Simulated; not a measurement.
# CH4Si (quintet): correlated methods under varied settings, part 3 of 3

Gaussian basis; the settings change from run to run. The steps go on from the part before.

### 6 HF/6-31G

The input, in.yaml:

```yaml
crystal:
  periodic: [false, false, false]
  atoms:
    - {symbol: Si, position_ang: [0.000000, 0.015493, 0.520743]}
    - {symbol: C, position_ang: [0.000000, -0.067882, -1.284914]}
    - {symbol: H, position_ang: [0.000009, 1.432439, 0.982077]}
    - {symbol: H, position_ang: [1.207154, -0.663745, 1.063509]}
    - {symbol: H, position_ang: [-1.207163, -0.663730, 1.063509]}
    - {symbol: H, position_ang: [0.000002, 0.272219, -2.308057]}
basis:
  gaussian: {orbitals: 6-31G, point_charges: [{charge: 1.00, position_ang: [4.677, 0.557, 0.531]}]}
magnetization: {spin_polarized: true, initial_magnetization: 4}
hamiltonian: {xc: hf}
scf: {lower_state_search: off}
output: {forces: true, orbitals: {seedname: orbitals}}
```

On the command line:

```
$ dft run in.yaml --threads 1 --pin off --events-out ev --progress --plain --max-ram 2393MiB
```

Output (excerpt; [...] marks lines left out):

```text
Functional definition: HF
  name "HF"
  cite "Fock, Z. Phys. 61, 126 (1930) doi:10.1007/BF01340294"
  parent pbe
[...]
395 factors; integrals over basis functions are off by at most 2.5e-4 eV
[...]
mean field -8942.01948035 eV, -328.6131547844 hartree, gradient 3.0e-6 eV, S^2 6.036660; 0 other end points of the search recorded, 0 dependent functions left out
[...]
Atom 3 at     1.207154    -0.663745     1.063509 Å, force     0.231844    -0.418670    -0.202316 eV/Å
Atom 4 at    -1.207163    -0.663730     1.063509 Å, force    -6.522752    -3.568577     0.291480 eV/Å
Atom 5 at     0.000002     0.272219    -2.308057 Å, force    -0.088210     0.078587     0.388357 eV/Å
Dipole moment:    -0.717228    -0.233804    -0.140366 e Å
Checks for a lower state left out: stability, starts, cluster_reference, orbital_swaps, neighbouring_geometries, increment
```

Run time: 0.33 s. Hardware: 1 thread of Arm Neoverse V1, shared host.

From the report: ⟨S²⟩ of the determinant 6.037 (pure quintet: 6.00).

### 7 NEVPT2(4,7)/6-31G

Changes to in.yaml since step 6:

```diff
@@ -10,6 +10,6 @@
 basis:
-  gaussian: {orbitals: 6-31G, point_charges: [{charge: 1.00, position_ang: [4.677, 0.557, 0.531]}]}
-magnetization: {spin_polarized: true, initial_magnetization: 4}
-hamiltonian: {xc: hf}
-scf: {lower_state_search: off}
-output: {forces: true, orbitals: {seedname: orbitals}}
+  gaussian: {orbitals: 6-31G}
+magnetization: {spin_polarized: false, initial_magnetization: 4}
+correlation: {method: sc_nevpt2, electrons: valence, active_space: {window: {electrons: 4, orbitals: 7}}}
+scf: {lower_state_search: full}
+output: {forces: true}
```

Launched as before.

Output (excerpt; [...] marks lines left out):

```text
Functional definition: HF
  name "HF"
  cite "Fock, Z. Phys. 61, 126 (1930) doi:10.1007/BF01340294"
  parent pbe
[...]
395 factors; integrals over basis functions are off by at most 2.5e-4 eV
[...]
mean field -8941.46641570 eV, -328.5928300332 hartree, gradient 2.7e-6 eV, S^2 6.000000; 24 other end points of the search recorded, 0 dependent functions left out
[...]
Atom 2 at     0.000009     1.432439     0.982077 Å, force     0.000037     5.793655     0.154187 eV/Å
Atom 3 at     1.207154    -0.663745     1.063509 Å, force     0.749469     0.279310    -0.137122 eV/Å
Atom 4 at    -1.207163    -0.663730     1.063509 Å, force    -0.749466     0.279320    -0.137122 eV/Å
Atom 5 at     0.000002     0.272219    -2.308057 Å, force     0.000002     0.356384    -0.478032 eV/Å
Dipole moment:     0.000003     0.526977    -0.197862 e Å
```

It took 5 s on 1 thread of Arm Neoverse V1, shared host.

From the report: 20 determinants; active occupations 1.00, 1.00, 1.00, 1.00, 0.00, 0.00, 0.00.

### 8 CCSDT/6-31G*

Changes to in.yaml since step 7:

```diff
@@ -10,6 +10,6 @@
 basis:
-  gaussian: {orbitals: 6-31G}
+  gaussian: {orbitals: "6-31G*"}
 magnetization: {spin_polarized: false, initial_magnetization: 4}
-correlation: {method: sc_nevpt2, electrons: valence, active_space: {window: {electrons: 4, orbitals: 7}}}
-scf: {lower_state_search: full}
-output: {forces: true}
+hamiltonian: {xc: {name: PBE}, pseudopotentials: {relativity: none}}
+correlation: {method: ccsdt, electrons: outside_noble_gas}
+scf: {lower_state_search: off}
```

Same command.

Output (excerpt; [...] marks lines left out):

```text
Functional definition: PBE
  name "PBE"
  cite "Perdew, Burke & Ernzerhof, Phys. Rev. Lett. 77, 3865 (1996) doi:10.1103/PhysRevLett.77.3865"
  parent pbe
[...]
805 factors; integrals over basis functions are off by at most 2.5e-7 eV
[...]
mean field -8960.95411571 eV, -329.3089897994 hartree, gradient 1.1e-6 eV, S^2 6.000000; 0 other end points of the search recorded, 0 dependent functions left out
[...]
reference -8942.27118065 eV, -328.6224045997 hartree; 8, 4 occupied and 28, 32 virtual orbitals, 805 factors
second order -5.05597597 eV of doubles, -0.46301334 eV of singles
cycle   1  -6.05293513 eV  change   -5.3e-1 eV  update   8.5e-2
[...]
cycle  40  -6.64671186 eV  change    5.1e-7 eV  update   5.0e-7
Total energy: -8948.91789251 eV, -328.8666667553 hartree
Checks for a lower state left out: stability, starts, cluster_reference, orbital_swaps, neighbouring_geometries, increment
```

It took 22 s on 1 thread of Arm Neoverse V1, shared host.

From the report: correlation -6.6467 eV; T1 0.070; largest double amplitude 0.06. The orbitals are Kohn-Sham ones, so correlation energy and T1 don't compare with those on Hartree-Fock orbitals.

### 9 HF/6-31G*

Changes to in.yaml since step 8:

```diff
@@ -10,6 +10,5 @@
 basis:
-  gaussian: {orbitals: "6-31G*"}
+  gaussian: {orbitals: "6-31G*", point_charges: [{charge: 1.00, position_ang: [5.111, 0.493, -0.674]}]}
 magnetization: {spin_polarized: false, initial_magnetization: 4}
-hamiltonian: {xc: {name: PBE}, pseudopotentials: {relativity: none}}
-correlation: {method: ccsdt, electrons: outside_noble_gas}
-scf: {lower_state_search: off}
+hamiltonian: {xc: hf}
+output: {forces: true, orbitals: {seedname: orbitals}}
```

Same command.

Output (excerpt; [...] marks lines left out):

```text
Functional definition: HF
  name "HF"
  cite "Fock, Z. Phys. 61, 126 (1930) doi:10.1007/BF01340294"
  parent pbe
[...]
437 factors; integrals over basis functions are off by at most 7.7e-4 eV
[...]
mean field -8943.55414627 eV, -328.6695527165 hartree, gradient 3.7e-6 eV, S^2 6.000000; 6 other end points of the search recorded, 0 dependent functions left out
[...]
Atom 2 at     0.000009     1.432439     0.982077 Å, force    -0.601513    -0.007917    -0.493185 eV/Å
Atom 3 at     1.207154    -0.663745     1.063509 Å, force    -0.416538    -0.565874    -0.441729 eV/Å
Atom 4 at    -1.207163    -0.663730     1.063509 Å, force    -4.023188    -2.376225     0.178287 eV/Å
Atom 5 at     0.000002     0.272219    -2.308057 Å, force    -0.233845     0.113399     0.251454 eV/Å
Dipole moment:    -0.644291    -0.228644    -0.230698 e Å
```

Wall time 1.4 s (1 thread of Arm Neoverse V1, shared host).

### 10 MP2 on UHF/6-31G

Changes to in.yaml since step 9:

```diff
@@ -10,5 +10,5 @@
 basis:
-  gaussian: {orbitals: "6-31G*", point_charges: [{charge: 1.00, position_ang: [5.111, 0.493, -0.674]}]}
-magnetization: {spin_polarized: false, initial_magnetization: 4}
-hamiltonian: {xc: hf}
-output: {forces: true, orbitals: {seedname: orbitals}}
+  gaussian: {orbitals: 6-31G}
+magnetization: {spin_polarized: true, initial_magnetization: 4}
+hamiltonian: {pseudopotentials: {relativity: none}}
+correlation: {method: mp2, electrons: outside_noble_gas}
```

Same command.

Output (excerpt; [...] marks lines left out):

```text
Functional definition: HF
  name "HF"
  cite "Fock, Z. Phys. 61, 126 (1930) doi:10.1007/BF01340294"
  parent pbe
[...]
395 factors; integrals over basis functions are off by at most 2.5e-4 eV
[...]
mean field -8941.68621401 eV, -328.6009074724 hartree, gradient 3.4e-6 eV, S^2 6.028805; 18 other end points of the search recorded, 0 dependent functions left out
6 core orbitals not correlated: weight in the atoms' cores, before any rotation towards them, 1.000 or more for the frozen orbitals, at most 0.000 for the correlated occupied ones
reference -8941.68621401 eV, -328.6009074724 hartree; 8, 4 occupied and 16, 20 virtual orbitals, 395 factors
second order -2.62380406 eV of doubles, -0.00000000 eV of singles
Total energy: -8944.31001808 eV, -328.6973304932 hartree
```

Run time: 0.96 s. Hardware: 1 thread of Arm Neoverse V1, shared host.

From the report: ⟨S²⟩ of the determinant 6.029 (pure quintet: 6.00).

### 11 All runs side by side

Where basis and cores are those of an earlier UCCSDT(Q)/cc-pVDZ run (-8950.6878 eV), and the state is the same kind, the miss against it is given. † marks a result that the program doubts.

| level | correlated | functions | energy (eV) | from UCCSDT(Q) (meV) | time |
| --- | --- | --- | --- | --- | --- |
| MP2 on ROHF/STO-3G | all | 18 | -8838.9661 |  | 0.27 s |
| MP2 on UHF/def2-SVP | valence | 52 | -8945.8296 |  | 2.4 s |
| CCSD(T) on UHF/cc-pVDZ | valence | 52 | -8950.6183 | 69.4 | 40 s |
| BCCD(T) on UHF/cc-pVDZ † | outside noble gas | 52 | -8950.6160 | 71.8 | 40 s |
| HF/6-31G (beside a point charge) |  | 30 | -8942.0195 |  | 0.33 s |
| NEVPT2(4,7)/6-31G | valence | 30 | -8944.2047 |  | 5 s |
| CCSDT/6-31G* (on PBE orbitals) | outside noble gas | 42 | -8948.9179 |  | 22 s |
| HF/6-31G* (beside a point charge) |  | 42 | -8943.5541 |  | 1.4 s |
| MP2 on UHF/6-31G | outside noble gas | 30 | -8944.3100 |  | 0.96 s |

### 12 Results

What follows sums up all 3 parts.

```
quantity                         value
    runs                             9
quickest    MP2 on ROHF/STO-3G, 0.27 s
 slowest  CCSD(T) on UHF/cc-pVDZ, 40 s
```

What this shows: Total energies in different bases, with other cores or another treatment of relativity can't be set against each other. CCSD(T) on UHF/cc-pVDZ took 146 times as long as MP2 on ROHF/STO-3G; the jobs differ in more than the method. Among the correlated runs with a miss given, it spans +69 to +72 meV.
